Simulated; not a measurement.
# BH2+ (triplet): correlated methods under varied settings at distance B1–H2 = 3.412 Å

Aim: run BH2+ (triplet) at one geometry under a spread of methods and options, and see what each costs and gives.

The runs use an electronic-structure code, Gaussian basis; the settings change from run to run.

12 further runs of the same task are left out: 9 that didn't finish, 3 set aside as unsound or not needed.

### Step 1. What is computed

The geometry derives from a PBE0/def2-TZVP stationary point (not a proven minimum). One bond is set to the value named and the two fragments are kept rigid.

3 atoms, charge 1, spin multiplicity 3.

Atoms are counted from 1 here; the program's logs count them from 0.

Bond lengths: B1–H3 1.291 Å.

### Step 2. HF/def2-mTZVP

File in.yaml:

```yaml
crystal:
  periodic: [false, false, false]
  atoms:
    - {symbol: B, position_ang: [0.000000, -0.091747, -0.308531]}
    - {symbol: H, position_ang: [0.000000, 1.786363, 2.540056]}
    - {symbol: H, position_ang: [0.000000, -0.802303, 0.769191]}
basis:
  gaussian: {orbitals: def2-mTZVP}
total_charge: 1
magnetization: {spin_polarized: true, initial_magnetization: 2}
hamiltonian: {xc: hf}
output: {forces: true, orbitals: {seedname: orbitals}}
```

Started as:

```console
> dft run in.yaml --threads 1 --pin off --events-out ev --progress --plain --max-ram 2393MiB
```

Output:

```text
Functional definition: HF
  name "HF"
  cite "Fock, Z. Phys. 61, 126 (1930) doi:10.1007/BF01340294"
  parent pbe
  exchange = exact_x
  correlation = 0
247 factors; integrals over basis functions are off by at most 1.1e-3 eV
mean field evaluation 1: about -687.7491 eV, gradient 7.3e0 eV
mean field evaluation 2: about -687.7480 eV, gradient 7.3e0 eV
mean field evaluation 4: about -688.8093 eV, gradient 8.5e-1 eV
mean field evaluation 8: about -688.8316 eV, gradient 1.6e-3 eV
mean field -688.83163980 eV, -25.3140958558 hartree, gradient 6.8e-6 eV, S^2 2.008726; 0 other end points of the search recorded, 0 dependent functions left out
the calculation of the forces begins
reference -688.83163980 eV, -25.3140958558 hartree; 4, 2 occupied and 21, 23 virtual orbitals, 247 factors
Total energy: -688.83163980 eV, -25.3140958558 hartree
Atom 0 at     0.000000    -0.091747    -0.308531 Å, force    -0.000000    -1.164484     1.815719 eV/Å
Atom 1 at     0.000000     1.786363     2.540056 Å, force    -0.000000     0.004808    -0.010301 eV/Å
Atom 2 at     0.000000    -0.802303     0.769191 Å, force     0.000000     1.159676    -1.805418 eV/Å
Dipole moment:     0.000000    -0.255632    -0.380372 e Å
```

Wall time 0.18 s (1 thread of Intel Xeon Platinum 8259CL at 2.50GHz, shared host).

From the report: ⟨S²⟩ of the determinant 2.009 (pure triplet: 2.00).

### Step 3. BCCD(T) on ROHF/def2-TZVP

File in.yaml:

```yaml
crystal:
  periodic: [false, false, false]
  atoms:
    - {symbol: B, position_ang: [0.000000, -0.091747, -0.308531]}
    - {symbol: H, position_ang: [0.000000, 1.786363, 2.540056]}
    - {symbol: H, position_ang: [0.000000, -0.802303, 0.769191]}
basis:
  gaussian: {orbitals: def2-TZVP}
total_charge: 1
magnetization: {spin_polarized: false, initial_magnetization: 2}
hamiltonian: {pseudopotentials: {relativity: scalar}}
correlation: {method: bccd_t, electrons: valence}
```

Same command.

Output, shortened:

```text
Functional definition: HF
  name "HF"
  cite "Fock, Z. Phys. 61, 126 (1930) doi:10.1007/BF01340294"
  parent pbe
[...]
293 factors; integrals over basis functions are off by at most 8.6e-4 eV
[...]
mean field -689.05323579 eV, -25.3222393584 hartree, gradient 1.6e-6 eV, S^2 2.000000; 0 other end points of the search recorded, 0 dependent functions left out
1 core orbitals not correlated: weight in the atoms' cores, before any rotation towards them, 1.000 or more for the frozen orbitals, at most 0.000 for the correlated occupied ones
reference -689.05323579 eV, -25.3222393584 hartree; 3, 1 occupied and 39, 41 virtual orbitals, 293 factors
second order -1.02022899 eV of doubles, -0.02067600 eV of singles
cycle   1  -1.28834754 eV  change   -2.5e-1 eV  update   4.4e-2
[...]
cycle  10  -1.45075956 eV  change   -1.1e-6 eV  update   4.6e-6
perturbative correction -0.02163478 eV, -0.0007950636 hartree
Total energy: -690.52563013 eV, -25.3763488524 hartree
Relativity: scalar
```

Wall time 0.87 s (1 thread of Intel Xeon Platinum 8259CL at 2.50GHz, shared host).

From the report: correlation -1.4724 eV; largest double amplitude 0.07.

### Step 4. CCSDT(Q)/B on ROHF/6-31G*

File in.yaml:

```yaml
crystal:
  periodic: [false, false, false]
  atoms:
    - {symbol: B, position_ang: [0.000000, -0.091747, -0.308531]}
    - {symbol: H, position_ang: [0.000000, 1.786363, 2.540056]}
    - {symbol: H, position_ang: [0.000000, -0.802303, 0.769191]}
basis:
  gaussian: {orbitals: "6-31G*"}
total_charge: 1
magnetization: {spin_polarized: false, initial_magnetization: 2}
correlation: {method: ccsdt_q_b, electrons: outside_noble_gas}
accuracy: high
scf: {lower_state_search: off}
```

The command is unchanged.

Output, shortened:

```text
Functional definition: HF
  name "HF"
  cite "Fock, Z. Phys. 61, 126 (1930) doi:10.1007/BF01340294"
  parent pbe
[...]
336 factors; integrals over basis functions are off by at most 5.1e-9 eV
[...]
mean field -688.65050145 eV, -25.3074391441 hartree, gradient 3.1e-8 eV, S^2 2.000000; 0 other end points of the search recorded, 0 dependent functions left out
1 core orbitals not correlated: weight in the atoms' cores, before any rotation towards them, 1.000 or more for the frozen orbitals, at most 0.000 for the correlated occupied ones
reference -688.65050145 eV, -25.3074391441 hartree; 3, 1 occupied and 15, 17 virtual orbitals, 336 factors
second order -0.80128669 eV of doubles, -0.02002009 eV of singles
cycle   1  -1.03968458 eV  change   -2.2e-1 eV  update   4.5e-2
[...]
cycle  23  -1.24361449 eV  change  -4.1e-11 eV  update  3.3e-10
perturbative correction -0.00000181 eV, -0.0000000665 hartree
Total energy: -689.89411775 eV, -25.3531412002 hartree
Checks for a lower state left out: stability, starts, cluster_reference, orbital_swaps, neighbouring_geometries, increment
```

Wall time 1.4 s (1 thread of Intel Xeon Platinum 8259CL at 2.50GHz, shared host).

From the report: correlation -1.2436 eV; T1 0.034; largest double amplitude 0.08.

### Step 5. MRCISD+Q(4,3)/def2-SVPD

File in.yaml:

```yaml
crystal:
  periodic: [false, false, false]
  atoms:
    - {symbol: B, position_ang: [0.000000, -0.091747, -0.308531]}
    - {symbol: H, position_ang: [0.000000, 1.786363, 2.540056]}
    - {symbol: H, position_ang: [0.000000, -0.802303, 0.769191]}
basis:
  gaussian: {orbitals: def2-SVPD, fitting: {mean_field: def2-universal-jkfit}}
total_charge: 1
magnetization: {spin_polarized: false, initial_magnetization: 2}
correlation: {method: fic_mrcisd_q, electrons: outside_noble_gas, active_space: {window: {electrons: 4, orbitals: 3}}}
accuracy: high
```

The command is unchanged.

Output, shortened:

```text
Functional definition: HF
  name "HF"
  cite "Fock, Z. Phys. 61, 126 (1930) doi:10.1007/BF01340294"
  parent pbe
[...]
111 factors; integrals over basis functions are off by at most 6.6e-1 eV
[...]
mean field -688.09712402 eV, -25.2871028989 hartree, gradient 2.5e-8 eV, S^2 2.000000; 0 other end points of the search recorded, 0 dependent functions left out
reference -688.09712402 eV, -25.2871028989 hartree; 4, 2 occupied and 32, 34 virtual orbitals, 111 factors
state -688.09712402 eV, -25.2871028989 hartree
contracted CI cycle   1: correlation 0.00000000 eV, 0.0000000000 hartree, residual 8.07e0 eV
contracted CI cycle   2: correlation -1.21266967 eV, -0.0445647883 hartree, residual 1.96e0 eV
contracted CI cycle   3: correlation -1.28840695 eV, -0.0473480820 hartree, residual 5.99e-1 eV
contracted CI cycle   4: correlation -1.29804029 eV, -0.0477021007 hartree, residual 2.35e-1 eV
[...]
contracted CI cycle   6: correlation -1.29950793 eV, -0.0477560356 hartree, residual 2.19e-2 eV
contracted CI cycle   7: correlation -1.29951789 eV, -0.0477564017 hartree, residual 5.91e-3 eV
contracted CI cycle   8: correlation -1.29951865 eV, -0.0477564295 hartree, residual 1.82e-3 eV
contracted CI cycle   9: correlation -1.29951872 eV, -0.0477564321 hartree, residual 4.47e-4 eV
contracted CI cycle  10: correlation -1.29951872 eV, -0.0477564323 hartree, residual 1.12e-4 eV
contracted CI cycle  11: correlation -1.29951872 eV, -0.0477564323 hartree, residual 4.34e-5 eV
contracted CI cycle  12: correlation -1.29951872 eV, -0.0477564323 hartree, residual 2.49e-5 eV
contracted CI cycle  13: correlation -1.29951872 eV, -0.0477564323 hartree, residual 1.10e-5 eV
contracted CI cycle  14: correlation -1.29951872 eV, -0.0477564323 hartree, residual 4.23e-6 eV
state -688.09712402 eV, -25.2871028989 hartree; corrected -689.44594871 eV, -25.3366712918 hartree
Total energy: -689.44594871 eV, -25.3366712918 hartree
```

It took 0.27 s on 1 thread of Intel Xeon Platinum 8259CL at 2.50GHz, shared host.

From the report: 9 determinants; active occupations 2.00, 1.00, 1.00.

### Step 6. CASSCF(2,3)/def2-mTZVP

File in.yaml:

```yaml
crystal:
  periodic: [false, false, false]
  atoms:
    - {symbol: B, position_ang: [0.000000, -0.091747, -0.308531]}
    - {symbol: H, position_ang: [0.000000, 1.786363, 2.540056]}
    - {symbol: H, position_ang: [0.000000, -0.802303, 0.769191]}
basis:
  gaussian: {orbitals: def2-mTZVP}
total_charge: 1
magnetization: {spin_polarized: false, initial_magnetization: 2}
correlation: {active_space: {window: {electrons: 2, orbitals: 3}}}
output: {forces: true}
```

Launched as before.

Output, shortened:

```text
Functional definition: HF
  name "HF"
  cite "Fock, Z. Phys. 61, 126 (1930) doi:10.1007/BF01340294"
  parent pbe
[...]
247 factors; integrals over basis functions are off by at most 1.1e-3 eV
[...]
mean field -688.78117311 eV, -25.3122412393 hartree, gradient 1.2e-6 eV, S^2 2.000000; 0 other end points of the search recorded, 0 dependent functions left out
reference -688.78117311 eV, -25.3122412393 hartree; 4, 2 occupied and 21, 23 virtual orbitals, 247 factors
state -688.78117311 eV, -25.3122412393 hartree
[...]
Total energy: -688.78117311 eV, -25.3122412393 hartree
Atom 0 at     0.000000    -0.091747    -0.308531 Å, force    -0.000000    -1.297569     2.018295 eV/Å
Atom 1 at     0.000000     1.786363     2.540056 Å, force    -0.000000     0.004522    -0.010695 eV/Å
Atom 2 at     0.000000    -0.802303     0.769191 Å, force     0.000000     1.293047    -2.007600 eV/Å
Dipole moment:     0.000000    -0.251993    -0.385292 e Å
```

Run time: 0.21 s. Hardware: 1 thread of Intel Xeon Platinum 8259CL at 2.50GHz, shared host.

From the report: 9 determinants; active occupations 1.00, 1.00, 0.00. With so small a space the active step adds no correlation: the energy is the mean field's.

### Step 7. CCSD on UHF/cc-pVTZ

File in.yaml:

```yaml
crystal:
  periodic: [false, false, false]
  atoms:
    - {symbol: B, position_ang: [0.000000, -0.091747, -0.308531]}
    - {symbol: H, position_ang: [0.000000, 1.786363, 2.540056]}
    - {symbol: H, position_ang: [0.000000, -0.802303, 0.769191]}
basis:
  gaussian: {orbitals: cc-pVTZ}
total_charge: 1
magnetization: {spin_polarized: true, initial_magnetization: 2}
correlation: {method: ccsd, electrons: all, diis_vectors: 1}
scf: {omitted_lower_state_checks: [cluster_reference]}
```

The command is unchanged.

Output, shortened:

```text
Functional definition: HF
  name "HF"
  cite "Fock, Z. Phys. 61, 126 (1930) doi:10.1007/BF01340294"
  parent pbe
[...]
319 factors; integrals over basis functions are off by at most 8.0e-4 eV
[...]
mean field -688.93106528 eV, -25.3177496747 hartree, gradient 4.1e-6 eV, S^2 2.008562; 0 other end points of the search recorded, 0 dependent functions left out
reference -688.93106528 eV, -25.3177496747 hartree; 4, 2 occupied and 54, 56 virtual orbitals, 319 factors
second order -1.28596627 eV of doubles, -0.00000000 eV of singles
cycle   1  -1.52113791 eV  change   -2.4e-1 eV  update   4.1e-2
[...]
cycle  16  -1.67768805 eV  change   -4.6e-6 eV  update   2.3e-6
Total energy: -690.60875333 eV, -25.3794035734 hartree
Checks for a lower state left out: cluster_reference
```

Wall time 1.1 s (1 thread of Intel Xeon Platinum 8259CL at 2.50GHz, shared host).

From the report: ⟨S²⟩ of the determinant 2.009 (pure triplet: 2.00); correlation -1.6777 eV; T1 0.014; largest double amplitude 0.07.

### Step 8. NEVPT4(SD)(2,6)/def2-mTZVP

File in.yaml:

```yaml
crystal:
  periodic: [false, false, false]
  atoms:
    - {symbol: B, position_ang: [0.000000, -0.091747, -0.308531]}
    - {symbol: H, position_ang: [0.000000, 1.786363, 2.540056]}
    - {symbol: H, position_ang: [0.000000, -0.802303, 0.769191]}
basis:
  gaussian: {orbitals: def2-mTZVP}
total_charge: 1
magnetization: {spin_polarized: false, initial_magnetization: 2}
correlation: {method: fic_nevpt4_sd, electrons: all, active_space: {window: {electrons: 2, orbitals: 6}}}
```

Launched as before.

Output:

```text
Functional definition: HF
  name "HF"
  cite "Fock, Z. Phys. 61, 126 (1930) doi:10.1007/BF01340294"
  parent pbe
  exchange = exact_x
  correlation = 0
247 factors; integrals over basis functions are off by at most 1.1e-3 eV
mean field evaluation 1: about -687.3992 eV, gradient 7.1e0 eV
mean field evaluation 2: about -687.3983 eV, gradient 7.1e0 eV
mean field evaluation 4: about -688.7495 eV, gradient 1.2e0 eV
mean field evaluation 8: about -688.7809 eV, gradient 9.8e-2 eV
mean field -688.78117311 eV, -25.3122412393 hartree, gradient 1.2e-6 eV, S^2 2.000000; 0 other end points of the search recorded, 0 dependent functions left out
reference -688.78117311 eV, -25.3122412393 hartree; 4, 2 occupied and 21, 23 virtual orbitals, 247 factors
state -688.78246741 eV, -25.3122888037 hartree
state -688.78246741 eV, -25.3122888037 hartree; corrected -690.30914409 eV, -25.3683931371 hartree
WARN: 4 active orbitals are nearly empty or full. The corrections depend on them more than the energy does, and are more stable in an active space without them
Total energy: -690.30914409 eV, -25.3683931371 hartree
```

Wall time 2.4 s (1 thread of Intel Xeon Platinum 8259CL at 2.50GHz, shared host).

From the report: 36 determinants; active occupations 1.00, 1.00, 0.00, 0.00, 0.00, 0.00. The report marks this result as in doubt.

### Step 9. CCSD(T)/cc-pVDZ

File in.yaml:

```yaml
crystal:
  periodic: [false, false, false]
  atoms:
    - {symbol: B, position_ang: [0.000000, -0.091747, -0.308531]}
    - {symbol: H, position_ang: [0.000000, 1.786363, 2.540056]}
    - {symbol: H, position_ang: [0.000000, -0.802303, 0.769191]}
basis:
  gaussian: {orbitals: cc-pVDZ}
total_charge: 1
magnetization: {spin_polarized: false, initial_magnetization: 2}
hamiltonian: {xc: {name: PBE0}}
correlation: {method: ccsd_t, electrons: valence}
```

Same command.

Output, shortened:

```text
Functional definition: PBE0
  name "PBE0"
  cite "Adamo & Barone, J. Chem. Phys. 110, 6158 (1999) doi:10.1063/1.478522"
  cite "Perdew, Burke & Ernzerhof, Phys. Rev. Lett. 77, 3865 (1996) doi:10.1103/PhysRevLett.77.3865"
  parent pbe
[...]
220 factors; integrals over basis functions are off by at most 8.3e-4 eV
[...]
mean field -691.01393110 eV, -25.3942935820 hartree, gradient 2.4e-6 eV, S^2 2.000000; 4 other end points of the search recorded, 0 dependent functions left out
1 core orbitals not correlated: weight in the atoms' cores, before any rotation towards them, 1.000 or more for the frozen orbitals, at most 0.000 for the correlated occupied ones
reference -688.45212628 eV, -25.3001489913 hartree; 3, 1 occupied and 20, 22 virtual orbitals, 220 factors
second order -0.96874139 eV of doubles, -0.19794215 eV of singles
cycle   1  -1.43245588 eV  change   -2.7e-1 eV  update   5.2e-2
[...]
cycle  11  -1.60751439 eV  change   -1.1e-6 eV  update   4.0e-6
perturbative correction -0.01961904 eV, -0.0007209864 hartree
Total energy: -690.07925971 eV, -25.3599450418 hartree
```

Wall time 0.87 s (1 thread of Intel Xeon Platinum 8259CL at 2.50GHz, shared host).

From the report: correlation -1.6271 eV; T1 0.067; largest double amplitude 0.07. The orbitals are Kohn-Sham ones, so correlation energy and T1 don't compare with those on Hartree-Fock orbitals.

### Step 10. CCSD(T) on UHF/def2-mTZVP

File in.yaml:

```yaml
crystal:
  periodic: [false, false, false]
  atoms:
    - {symbol: B, position_ang: [0.000000, -0.091747, -0.308531]}
    - {symbol: H, position_ang: [0.000000, 1.786363, 2.540056]}
    - {symbol: H, position_ang: [0.000000, -0.802303, 0.769191]}
basis:
  gaussian: {orbitals: def2-mTZVP}
total_charge: 1
magnetization: {spin_polarized: true, initial_magnetization: 2}
correlation: {method: ccsd_t, electrons: outside_noble_gas}
scf: {lower_state_search: off}
```

Same command.

Output, shortened:

```text
Functional definition: HF
  name "HF"
  cite "Fock, Z. Phys. 61, 126 (1930) doi:10.1007/BF01340294"
  parent pbe
[...]
247 factors; integrals over basis functions are off by at most 1.1e-3 eV
[...]
mean field -688.83163980 eV, -25.3140958558 hartree, gradient 3.2e-6 eV, S^2 2.008726; 0 other end points of the search recorded, 0 dependent functions left out
1 core orbitals not correlated: weight in the atoms' cores, before any rotation towards them, 1.000 or more for the frozen orbitals, at most 0.000 for the correlated occupied ones
reference -688.83163980 eV, -25.3140958558 hartree; 3, 1 occupied and 21, 23 virtual orbitals, 247 factors
second order -0.78966839 eV of doubles, -0.00000000 eV of singles
cycle   1  -0.99916947 eV  change   -2.1e-1 eV  update   4.2e-2
[...]
cycle  10  -1.16631907 eV  change    3.9e-6 eV  update   3.6e-6
perturbative correction -0.01658431 eV, -0.0006094620 hartree
Total energy: -690.01454318 eV, -25.3575667531 hartree
Checks for a lower state left out: stability, starts, cluster_reference, orbital_swaps, neighbouring_geometries, increment
```

It took 0.33 s on 1 thread of Intel Xeon Platinum 8259CL at 2.50GHz, shared host.

From the report: ⟨S²⟩ of the determinant 2.009 (pure triplet: 2.00); correlation -1.1829 eV; T1 0.020; largest double amplitude 0.07.

### Step 11. The runs in one table

 † marks a result that the program doubts.

```
                                     level         correlated  functions  energy (eV)    time
                             HF/def2-mTZVP                            25    -688.8316  0.18 s
BCCD(T) on ROHF/def2-TZVP (relativity set)            valence         43    -690.5256  0.87 s
                 CCSDT(Q)/B on ROHF/6-31G*  outside noble gas         19    -689.8941   1.4 s
                   MRCISD+Q(4,3)/def2-SVPD  outside noble gas         36    -689.4459  0.27 s
                    CASSCF(2,3)/def2-mTZVP                            25    -688.7812  0.21 s
                       CCSD on UHF/cc-pVTZ                all         58    -690.6088   1.1 s
              NEVPT4(SD)(2,6)/def2-mTZVP †                all         25    -690.3091   2.4 s
        CCSD(T)/cc-pVDZ (on PBE0 orbitals)            valence         24    -690.0793  0.87 s
                 CCSD(T) on UHF/def2-mTZVP  outside noble gas         25    -690.0145  0.33 s
```

### Step 12. What came out

| quantity | value |
| --- | --- |
| runs | 9 |
| quickest | HF/def2-mTZVP, 0.18 s |
| slowest | NEVPT4(SD)(2,6)/def2-mTZVP †, 2.4 s |

**Reading.** Total energies in different bases, with other cores or another treatment of relativity can't be set against each other. NEVPT4(SD)(2,6)/def2-mTZVP † took 13 times as long as HF/def2-mTZVP; the jobs differ in more than the method.
